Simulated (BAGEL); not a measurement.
**NOF (SMILES O=NF) at PBE0/def2-TZVPP (density fitting with cc-pvqz-jkfit)**

What is the energy change on altering one bond length of NOF at PBE0/def2-TZVPP (density fitting with cc-pvqz-jkfit)? 

Program for the calculation: BAGEL 1.2.2.

4 further runs of the same task are left out: 1 that didn't finish, 3 set aside as unsound or not needed. Runs told in other sessions of the task aren't counted.

**What was measured.**

From NIST CCCBDB; in doubt, as an older value, an estimate or one at odds with other calculations, for the gas: dipole moment 1.81 D.

The runs below are set against these values where they give the same quantity.

## Step 1: Starting point

NOF has 3 atoms, charge 0, and is taken as a singlet. As SMILES, `O=NF`. Geometry: relaxed at PBE0-D4/def2-TZVP.

Bond lengths: O1–N2 1.127 Å, N2–F3 1.483 Å. Angles: O1–N2–F3 110.4°.

## Step 2: The energy at PBE0/def2-TZVPP (density fitting with cc-pvqz-jkfit)

job.json

```json
{ "bagel": [

{
  "title": "molecule",
  "basis": "tzvpp",
  "df_basis": "cc-pvqz-jkfit",
  "angstrom": "true",
  "geometry": [
    { "atom": "O", "xyz": [    0.868350,    0.242970,    0.504740 ] },
    { "atom": "N", "xyz": [    0.148930,   -0.482540,    0.029910 ] },
    { "atom": "F", "xyz": [   -1.017290,    0.239580,   -0.534650 ] }
  ]
},
{ "title": "ks", "xc_func": "pbe0" },
{ "title": "print", "file": "orbitals.molden", "orbitals": "true" }

]}
```

Started as:

```bash
$ BAGEL_NUM_THREADS=1 BAGEL job.json > job.out
```

Standard output:

```text
* using 1 threads per process

  ===============================================================
  ===============================================================

  *** Geometry ***

  { "atom" : "O", "xyz" : [      1.640944,      0.459147,      0.953820 ] },
  { "atom" : "N", "xyz" : [      0.281437,     -0.911868,      0.056522 ] },
  { "atom" : "F", "xyz" : [     -1.922399,      0.452741,     -1.010342 ] },

  Number of auxiliary basis functions:      318

  Since a DF basis is specified, we compute 2- and 3-index integrals:
    o Being stored without compression. Storage requirement is 0.022 GB

  Number of basis functions:       93
  Number of electrons      :       24

    * METHOD: MOLECULE                             0.11

  *** Kohn-Sham DFT ***

    * Removing 3598 points whose weight is below 1.00e-10
    * Grid points: 41120

  === Nuclear Repulsion ===
    66.4729216950

       - DIIS with orbital gradients will be used.

  === KS iteration (pbe0 / tzvpp) ===
      0       -204.62968596          0.21172366           0.12
      1       -202.46840279          0.17706755           0.11
      2       -212.94620460          0.19440070           0.10
      3       -227.53622660          0.07679915           0.10
      4       -227.29506155          0.09033129           0.10
      5       -229.49433787          0.01769339           0.09
      6       -229.55792565          0.00859833           0.09
      7       -229.57825084          0.00323576           0.10
      8       -229.58120146          0.00053854           0.10
      9       -229.58128655          0.00010720           0.10
     10       -229.58129169          0.00003445           0.10
     11       -229.58129224          0.00000556           0.10
     12       -229.58129225          0.00000398           0.10
     13       -229.58129225          0.00000099           0.10
     14       -229.58129225          0.00000026           0.10
     15       -229.58129225          0.00000007           0.10
     16       -229.58129225          0.00000001           0.09
     17       -229.58129225          0.00000001           0.09
    * SCF iteration converged.

    * Permanent dipole moment:
           (   -0.471015,     0.155705,    -0.242709) a.u.

    * METHOD: KS                                   1.96

    * METHOD: PRINT                                0.02

  ===============================================================
```

Wall time 2.2 s (1 thread of Arm Neoverse V1, shared host); peak memory 0.21 GiB.

## Step 3: The distorted shape

input.json

```json
{ "bagel" : [

{
  "title" : "molecule",
  "basis" : "tzvpp",
  "df_basis" : "cc-pvqz-jkfit",
  "angstrom" : true,
  "geometry" : [
    { "atom" : "O", "xyz" : [       1.801337,      -0.334733,       0.956393 ] },
    { "atom" : "N", "xyz" : [       1.081917,      -1.060243,       0.481563 ] },
    { "atom" : "F", "xyz" : [      -1.017290,       0.239580,      -0.534650 ] }
  ]
},

{
  "title" : "ks",
  "xc_func" : "pbe0",
  "charge" : 0
},

{
  "title" : "print",
  "file" : "orbitals.molden",
  "orbitals" : true
}

]}
```

Started as:

```bash
$ BAGEL_NUM_THREADS=1 BAGEL input.json > input.out
```

Standard output:

```text
* using 1 threads per process

  ===============================================================
  ===============================================================

  *** Geometry ***

  { "atom" : "O", "xyz" : [      3.404034,     -0.632554,      1.807321 ] },
  { "atom" : "N", "xyz" : [      2.044527,     -2.003569,      0.910022 ] },
  { "atom" : "F", "xyz" : [     -1.922399,      0.452741,     -1.010342 ] },

  Number of auxiliary basis functions:      318

  Since a DF basis is specified, we compute 2- and 3-index integrals:
    o Being stored without compression. Storage requirement is 0.022 GB

  Number of basis functions:       93
  Number of electrons      :       24

    * METHOD: MOLECULE                             0.11

  *** Kohn-Sham DFT ***

    * Removing 2684 points whose weight is below 1.00e-10
    * Grid points: 42034

  === Nuclear Repulsion ===
    50.5477780665

       - DIIS with orbital gradients will be used.

  === KS iteration (pbe0 / tzvpp) ===
      0       -201.19092251          0.19944934           0.12
      1       -196.57118929          0.19977199           0.10
      2       -208.02175787          0.16874442           0.09
      3       -229.11959962          0.02960023           0.09
      4       -223.16280561          0.06660326           0.09
      5       -229.26900702          0.01919686           0.09
      6       -229.40409868          0.01043220           0.10
      7       -229.39268927          0.01116146           0.10
      8       -229.44550232          0.00924392           0.10
      9       -229.47768493          0.00361932           0.09
     10       -229.48238299          0.00100776           0.09
     11       -229.48282115          0.00058444           0.09
     12       -229.48297239          0.00042064           0.09
     13       -229.48297416          0.00046764           0.10
     14       -229.48295975          0.00054703           0.10
     15       -229.48309775          0.00004029           0.10
     16       -229.48309826          0.00002623           0.10
     17       -229.48309866          0.00000634           0.10
     18       -229.48309873          0.00000382           0.09
     19       -229.48309875          0.00000119           0.09
     20       -229.48309875          0.00000031           0.09
     21       -229.48309875          0.00000004           0.10
     22       -229.48309875          0.00000006           0.10
     23       -229.48309875          0.00000002           0.10
     24       -229.48309875          0.00000001           0.10
    * SCF iteration converged.

    * Permanent dipole moment:
           (   -2.221318,     0.883932,    -1.128450) a.u.

    * METHOD: KS                                   2.61

    * METHOD: PRINT                                0.02

  ===============================================================
```

Run time: 2.9 s. Hardware: 1 thread of Arm Neoverse V1, shared host; peak memory 0.21 GiB.

## Step 4: Outcome

Level: PBE0/def2-TZVPP (density fitting with cc-pvqz-jkfit).

| quantity | value |
| --- | --- |
| first shape: total energy | -229.58129 Eh |
| first shape: dipole moment | 1.40 D |
| first shape: HOMO energy | -9.77 eV |
| first shape: LUMO energy | -3.25 eV |
| first shape: HOMO–LUMO gap | 6.53 eV |
| distorted shape: total energy | -229.48310 Eh |
| distorted shape: dipole moment | 6.72 D |
| distorted shape: HOMO energy | -8.06 eV |
| distorted shape: LUMO energy | -5.65 eV |
| distorted shape: HOMO–LUMO gap | 2.41 eV |
| energy change with the N2–F3 bond stretched from 1.483 to 2.670 Å | 2.672 eV |

One bond (distorted shape) is far stretched, which a spin-restricted single reference describes badly; a broken-symmetry solution may lie lower. With the N2–F3 bond stretched from 1.483 to 2.670 Å the energy rises by 2.67 eV (62 kcal/mol). A restricted reference can't describe the breaking bond well at this length. Experiment gives 1.81 D for the dipole moment (NIST CCCBDB; in doubt, as an older value, an estimate or one at odds with other calculations), so the computed value is 0.41 D (22 %) too low.
